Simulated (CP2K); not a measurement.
# CS2 (carbon disulfide) at B3LYP/cc-pVTZ

What is the energy change on altering one bond length of CS2 (carbon disulfide) at B3LYP/cc-pVTZ? 

Program for the calculation: CP2K 2026.2.

1 further run of the same task is left out (set aside as unsound or not needed).

**What is known from experiment.**

Electron diffraction from laser-aligned molecules in a helium-seeded jet, at a rotational temperature near 30 K, gives a C–S distance of $1.53 \pm 0.03$ Å and an S–S distance of $3.11 \pm 0.03$ Å, consistent with the electronic ground state [1]. Twice the first equals the second within the errors, as a linear molecule requires.

Infrared spectroscopy places the antisymmetric stretch of $^{13}\mathrm{CS_2}$, formed in an irradiated ice of $^{13}\mathrm{C}^{18}\mathrm{O}$ and $\mathrm{CS_2}$ at 7 K, at $1468\ \mathrm{cm^{-1}}$ [2]. The heavier carbon alone lowers this mode by roughly $50\ \mathrm{cm^{-1}}$.

Ultraviolet absorption of jet-cooled vapour, quoted from earlier work, gives $392\ \mathrm{cm^{-1}}$ for the symmetric stretch and $426\ \mathrm{cm^{-1}}$ for the bend of the bent excited state $^1B_2(^1\Sigma_u^+)$ [3]. Quantum beats in time-resolved photoelectron imaging give level spacings of $386 \pm 17$ and $424 \pm 17\ \mathrm{cm^{-1}}$ for the same modes [3], in agreement with absorption. An earlier two-photon study put the antisymmetric stretch of this state at $1567\ \mathrm{cm^{-1}}$ [3]. This value needs caution: the same band was not observed in one-photon absorption, and it exceeds the ground-state value although excitation weakens the bonds.

Hard X-ray photoelectron spectroscopy of the gas reaches states with two 1s holes on one atom and an electron promoted to an empty orbital. Relative to the neutral ground state, a peak at about $639.0 \pm 0.7$ eV is essentially C $1s^{-2}(7\sigma_g^*)$, and one at about $5148.0 \pm 0.7$ eV is assigned to S $1s^{-2}(5\pi^*)$, though it may comprise two states [4]. For the sulphur state, relativity raises the energy by far more than the quoted uncertainty.

Sources

[1] "Imaging of Alignment, Deformation and Dissociation of CS2 Molecules using Ultrafast Electron Diffraction" (2014, arXiv:1410.6429)
[2] "Ice origins of OCS and chemistry of CS2-bearing ice mantles" (2024, arXiv:2410.07736)
[3] "Excited-State Dynamics of CS2 Studied by Photoelectron Imaging with a Time Resolution of 22 fs" (2011, doi:10.1002/asia.201100458)
[4] "Cationic double K-hole pre-edge states of CS2 and SF6" (2017, doi:10.1038/s41598-017-13607-6)

This is context; the session makes no direct comparison.

### 1 Starting point

CS2: 3 atoms, total charge 0, spin state singlet. SMILES: `S=C=S`. Geometry: relaxed at PBE0-D4/def2-TZVP.

Bond lengths: S1–C2 1.548 Å, C2–S3 1.548 Å. Angles: S1–C2–S3 180.0°.

### 2 The energy at B3LYP/cc-pVTZ

The input, molecule.xyz:

```xyz
3

S      1.357000    -0.156000     0.729100
C      0.000000     0.000000     0.000000
S     -1.357000     0.156000    -0.729100
```

The input, job.inp:

```
&global
  project job
  run_type ENERGY
  print_level MEDIUM
&end

&force_eval
  method QS
  &dft
    basis_set_file_name ./cc_pvtz.basis
    potential_file_name POTENTIAL
    &qs
      method GAPW
      eps_default 1.0E-10
    &end
    &mgrid
      cutoff 280
      rel_cutoff 50
      ngrids 4
    &end
    &poisson
      periodic NONE
      poisson_solver MULTIPOLE
    &end
    &scf
      scf_guess ATOMIC
      eps_scf 1.0E-07
      max_scf 80
      added_mos 10
      &diagonalization
        algorithm STANDARD
      &end
      &mixing
        method DIRECT_P_MIXING
        alpha 0.4
      &end
    &end
    &xc
      &xc_functional
        &hyb_gga_xc_b3lyp
        &end
      &end
      &hf
        fraction 0.2
        &screening
          eps_schwarz 1.0E-10
        &end
        &memory
          max_memory 1050
        &end
      &end
    &end
    &print
      &moments
        periodic F
        reference COM
        max_moment 1
      &end
      &mo ON
        energies T
        occupation_numbers T
        ndigits 6
        &each
          qs_scf 0
        &end
        add_last NUMERIC
      &end
      &lowdin ON
      &end
      &hirshfeld OFF
      &end
    &end
  &end
  &subsys
    &cell
      abc 9.7 7.3 8.5
      periodic NONE
    &end
    &topology
      coord_file_name molecule.xyz
      coord_file_format XYZ
      &center_coordinates
      &end
    &end
    &kind S
      basis_set cc-pVTZ
      potential ALL
      lebedev_grid 194
      radial_grid 100
    &end
    &kind C
      basis_set cc-pVTZ
      potential ALL
      lebedev_grid 194
      radial_grid 100
    &end
  &end
&end
```

Command:

```
$ OMP_NUM_THREADS=1 cp2k.psmp job.inp > job.out
```

The log of the run:

```text
CP2K| version string:                                       CP2K version 2026.2
[...]
 GLOBAL| Method name                                                        CP2K
[...]
 GLOBAL| Run type                                                         ENERGY
[...]
 DFT| Spin restricted Kohn-Sham (RKS) calculation                            RKS
 DFT| Multiplicity                                                             1
[...]
 DFT| Charge                                                                   0
[...]
 FUNCTIONAL| HYB_GGA_XC_B3LYP:
[...]
 QS| Method:                                                                GAPW
[...]
 QS| Density cutoff [a.u.]:                                                140.0
[...]
 QS| Relative density cutoff [a.u.]:                                        25.0
[...]
                             - Atoms:                                          3
[...]
                             - Spherical basis functions:                     98
[...]
 Number of electrons:                                                         38
[...]
     1 P_Mix/Diag. 0.40E+00   38.5     0.59204284      -835.1015721475 -8.35E+02
[...]
    13 DIIS/Diag.  0.19E-07    1.2     0.00000003      -834.5719929919 -2.61E-12
  *** SCF run converged in    13 steps ***
[...]
  Overlap energy of the core charge distribution:               0.00000548590364
  Self energy of the core charge distribution:               -372.99973087673129
  Core Hamiltonian energy:                                   -464.02981608443298
  Hartree energy:                                              62.23986813980564
  Exchange-correlation energy:                                 -7.13107232519221
  Hartree-Fock Exchange energy:                               -11.02597245321823
[...]
                     Mulliken Population Analysis
 #  Atom  Element  Kind  Atomic population                           Net charge
       1     S        1         15.977728                              0.022272
       2     C        2          6.044544                             -0.044544
       3     S        1         15.977728                              0.022272
 # Total charge                             38.000000                  0.000000
[...]
  Dipole moment [Debye]
    X=  0.6471979E-08 Y= -0.7259204E-09 Z=  0.3494358E-08  Total=      0.0000000
 ENERGY| Total FORCE_EVAL ( QS ) energy [hartree]           -834.571992991947695
[...]
```

Wall time 54 s (1 thread of Arm Neoverse V1, shared host); peak memory 0.49 GiB.

### 3 The distorted shape, same level

The input, qs.inp:

```
&FORCE_EVAL
   METHOD QS
   &DFT
      BASIS_SET_FILE_NAME ./cc_pvtz.basis
      POTENTIAL_FILE_NAME POTENTIAL
      &QS
         METHOD GAPW
         EPS_DEFAULT 1.0E-10
      &END
      # plane-wave cutoff in Ry
      &MGRID
         CUTOFF 280
         REL_CUTOFF 50
         NGRIDS 4
      &END
      # isolated system
      &POISSON
         PERIODIC NONE
         POISSON_SOLVER MULTIPOLE
      &END
      # self-consistent field
      &SCF
         SCF_GUESS ATOMIC
         EPS_SCF 1.0E-07
         MAX_SCF 100
         ADDED_MOS 10
         &DIAGONALIZATION
            ALGORITHM STANDARD
         &END
         &MIXING
            METHOD DIRECT_P_MIXING
            ALPHA 0.4
         &END
      &END
      &XC
         &XC_FUNCTIONAL
            &HYB_GGA_XC_B3LYP
            &END
         &END
         &HF
            FRACTION 0.2
            &SCREENING
               EPS_SCHWARZ 1.0E-10
            &END
            &MEMORY
               MAX_MEMORY 1050
            &END
         &END
      &END
      &PRINT
         &MOMENTS
            PERIODIC F
            REFERENCE COM
            MAX_MOMENT 1
         &END
         &MO ON
            ENERGIES T
            OCCUPATION_NUMBERS T
            NDIGITS 6
            &EACH
               QS_SCF 0
            &END
            ADD_LAST NUMERIC
         &END
         &LOWDIN ON
         &END
         &HIRSHFELD OFF
         &END
         &MO_MOLDEN ON
            NDIGITS 8
         &END
      &END
   &END
   # structure
   &SUBSYS
      &CELL
         ABC 9.9 7.3 8.6
         PERIODIC NONE
      &END
      &COORD
         UNIT bohr
         S      2.9490178    -0.3390169     1.5844730
         C      0.0000000     0.0000000     0.0000000
         S     -2.5643584     0.2947973    -1.3777993
      &END
      &TOPOLOGY
         &CENTER_COORDINATES
         &END
      &END
      &KIND S
         BASIS_SET cc-pVTZ
         POTENTIAL ALL
         LEBEDEV_GRID 194
         RADIAL_GRID 100
      &END
      &KIND C
         BASIS_SET cc-pVTZ
         POTENTIAL ALL
         LEBEDEV_GRID 194
         RADIAL_GRID 100
      &END
   &END
&END

&GLOBAL
   PROJECT_NAME qs
   RUN_TYPE ENERGY
   PRINT_LEVEL MEDIUM
&END
```

Command:

```
$ OMP_NUM_THREADS=1 cp2k.psmp -i qs.inp > qs.out 2>&1
```

The log of the run:

```text
CP2K| version string:                                       CP2K version 2026.2
[...]
 GLOBAL| Method name                                                        CP2K
[...]
 GLOBAL| Run type                                                         ENERGY
[...]
 DFT| Spin restricted Kohn-Sham (RKS) calculation                            RKS
 DFT| Multiplicity                                                             1
[...]
 DFT| Charge                                                                   0
[...]
 FUNCTIONAL| HYB_GGA_XC_B3LYP:
[...]
 QS| Method:                                                                GAPW
[...]
 QS| Density cutoff [a.u.]:                                                140.0
[...]
 QS| Relative density cutoff [a.u.]:                                        25.0
[...]
                             - Atoms:                                          3
[...]
                             - Spherical basis functions:                     98
[...]
 Number of electrons:                                                         38
[...]
     1 P_Mix/Diag. 0.40E+00   37.1     0.69586745      -834.8429375175 -8.35E+02
[...]
    18 DIIS/Diag.  0.20E-07    1.1     0.00000003      -834.5422671172  0.00E+00
  *** SCF run converged in    18 steps ***
[...]
  Overlap energy of the core charge distribution:               0.00000276330724
  Self energy of the core charge distribution:               -372.99973087673129
  Core Hamiltonian energy:                                   -464.33323433154413
  Hartree energy:                                              62.53695367177532
  Exchange-correlation energy:                                 -7.04414894075221
  Hartree-Fock Exchange energy:                               -10.99898834168268
[...]
                     Mulliken Population Analysis
 #  Atom  Element  Kind  Atomic population                           Net charge
       1     S        1         16.078212                             -0.078212
       2     C        2          6.016263                             -0.016263
       3     S        1         15.905525                              0.094475
 # Total charge                             38.000000                  0.000000
[...]
  Dipole moment [Debye]
    X= -0.1188509E+01 Y=  0.1398003E+00 Z= -0.6441225E+00  Total=      1.3590410
 ENERGY| Total FORCE_EVAL ( QS ) energy [hartree]           -834.542267117163078
[...]
```

Wall time 57 s (1 thread of Arm Neoverse V1, shared host); peak memory 0.49 GiB.

### 4 Summary of results

At B3LYP/cc-pVTZ:

```
                                                         quantity          value
                                        first shape: total energy  -834.57199 Eh
                                       first shape: dipole moment         0.00 D
                                         first shape: HOMO energy       -7.49 eV
                                         first shape: LUMO energy       -2.00 eV
                                       first shape: HOMO–LUMO gap        5.49 eV
                                    distorted shape: total energy  -834.54227 Eh
                                   distorted shape: dipole moment         1.36 D
                                     distorted shape: HOMO energy       -7.37 eV
                                     distorted shape: LUMO energy       -2.57 eV
                                   distorted shape: HOMO–LUMO gap        4.80 eV
energy change with the S1–C2 bond stretched from 1.548 to 1.781 Å       0.809 eV
```

With the S1–C2 bond stretched from 1.548 to 1.781 Å the energy rises by 0.81 eV (78.0 kJ/mol). The first shape isn't relaxed at this level, so the change isn't measured from a minimum.
